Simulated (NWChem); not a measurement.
**HNO (nitroxyl): HF/def2-TZVPPD**

Aim: the energy change on altering one bond length of HNO (nitroxyl) at HF/def2-TZVPPD, from 2 runs. 

The results are computed with NWChem 7.3.0.

3 further runs of the same task are left out: 3 set aside as unsound or not needed. Runs told in other sessions of the task aren't counted.

**Experimental background.**

NIST CCCBDB quotes, for the gas: dipole moment 1.67 D.

The runs below are set against these values where they give the same quantity.

## Step 1: The molecule

The species is HNO (3 atoms), meant as a singlet with charge 0. As SMILES, `N=O`. Geometry: relaxed at PBE0-D4/def2-TZVP.

Bond lengths: N1–O2 1.190 Å, N1–H3 1.063 Å. Angles: O2–N1–H3 108.9°.

## Step 2: Energy and gradient at HF/def2-TZVPPD

File m1.nw:

```
START m1
memory total 2200 mb
GEOMETRY units angstrom noautosym nocenter noautoz
  N       -0.283700       0.312790      -0.117160
  O        0.755300       0.397200       0.456500
  H       -0.471600      -0.709980      -0.339350
END
BASIS spherical bse
  * library def2-TZVPPD
END
SCF
  thresh 1e-08
  maxiter 80
  noprint "final vectors analysis"
END
TASK scf gradient
```

Launch:

```sh
$ nwchem m1.nw > m1.out
```

What it wrote:

```text
[...]
  functions       =    94
[...]
  wavefunction    = RHF
[...]
         Total SCF energy =   -129.845596414868
      One-electron energy =   -238.390952086005
      Two-electron energy =     77.848161737442
 Nuclear repulsion energy =     30.697193933695
        Time for solution =      6.7s
[...]
                         RHF ENERGY GRADIENTS
    atom               coordinates                        gradient
                 x          y          z           x          y          z
   1 N      -0.536115   0.591087  -0.221400   -0.038419   0.019579  -0.018544
   2 O       1.427310   0.750599   0.862660    0.043468   0.004201   0.024078
   3 H      -0.891195  -1.341668  -0.641279   -0.005048  -0.023780  -0.005535
[...]
```

Wall time 11 s (1 thread of AMD EPYC 9B45 (Zen 5), shared host); peak memory 0.11 GiB.

## Step 3: The distorted shape: the energy at HF/def2-TZVPPD

File work.nw:

```
start work
title "HNO energy"
memory stack 880 mb heap 220 mb global 1100 mb
charge 0
geometry units atomic noautosym nocenter noautoz
 N  -0.42958010  1.17097257 -0.09542361
 O   1.53384534  1.33048435  0.98863668
 H  -0.89119484 -1.34166775 -0.64127856
end
basis spherical bse
 * library def2-TZVPPD
end
scf
 singlet
 rhf
 thresh 1e-08
 maxiter 80
 print low
end
task scf energy
```

Launch:

```sh
$ nwchem work.nw > work.out
```

What it wrote:

```text
[...]
  functions       =    94
[...]
  wavefunction    = RHF
[...]
         Total SCF energy =   -129.801396272028
      One-electron energy =   -236.112025549441
      Two-electron energy =     76.704917458965
 Nuclear repulsion energy =     29.605711818449
        Time for solution =      7.9s
 Task  times  cpu:        8.0s     wall:        8.0s
[...]
```

Wall time 8.7 s (1 thread of AMD EPYC 9B45 (Zen 5), shared host); peak memory 0.1 GiB.

## Step 4: Summary of results

At HF/def2-TZVPPD:

| quantity | value |
| --- | --- |
| first shape: total energy | -129.84560 Eh |
| first shape: dipole moment | 1.92 D |
| first shape: largest force on an atom | 2.564 eV/Å |
| distorted shape: total energy | -129.80140 Eh |
| energy change with the N1–H3 bond stretched from 1.063 to 1.382 Å | 1.203 eV |

**Reading.** With the N1–H3 bond stretched from 1.063 to 1.382 Å the energy rises by 1.20 eV (116 kJ/mol). The first shape isn't relaxed at this level, so the change isn't measured from a minimum. The largest force (first shape) is 2.56 eV/Å: the shape isn't a stationary point for this species at this level. The measured dipole moment is 1.67 D (NIST CCCBDB); the computed value is 0.25 D (15 %) too high.
